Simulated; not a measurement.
### Question
Nb (bcc (W type), space group No. 229) is relaxed with r²SCAN+D4 (plane waves, PAW). What lattice parameters of the conventional cell result?

### Answer
a = 3.297 Å.

Measured, for comparison: a (Å) 3.294 [static lattice; 0 K; as given in Daniel Mejia-Rodriguez, S. B. Trickey, Physical review. B. (2018), arXiv:1807.09216] against 3.297. The calculation is for a static lattice.

Space group Im-3m (bcc (W type)). The cell was relaxed with r²SCAN+D4 under the symmetry of its start. The run is not spin-polarised. The pairwise dispersion correction was not fitted to metals.

Potentials: the later of the program's two PAW sets.
